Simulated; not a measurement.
SiO2 (rutile, P4_2/mnm), PBEsol in a plane-wave PAW code, all energies at zero smearing, with the estimated change up to a 700 eV cutoff added, with one set of potentials and settings (totals compare only within such a set). Cell of 6 atoms (2 Si, 4 O): -3492.863 eV.

```
element                            reference phase  E (eV/atom)
-------  -----------------------------------------  -----------
Si                      Fd-3m, 2 atoms in the cell    -621.4938
O        C2/m, 4 atoms in the cell, spin-polarised    -558.3609
```

Formation energy per atom, worked out: (-3492.863 − 2×(-621.4938) − 4×(-558.3609))/6 = -2.739 eV/atom (-264 kJ per mol of atoms), at 0 K, without zero-point energy or fitted corrections.

Measured, for comparison: ΔH_f (eV/atom) -3.03 [room temperature; 298 K; as given in Tim J B Holland, Eleanor C R Green, Roger Powell, Journal of Petrology (2018), doi:10.1093/petrology/egy048] against -2.74. The calculation is for a static lattice.

This is a known high-pressure phase of the composition, computed here at zero pressure and temperature. The cell was relaxed with PBEsol under the symmetry of its start; its stability against distortions is not shown here. The references are the lowest solids computed at this level, not always the standard phases (solids in place of the gases).

Potentials: the earlier of the program's two PAW sets. The files were generated under PBE; for other functionals the program regenerates the frozen cores, and for LDA and PBEsol the local potential too.
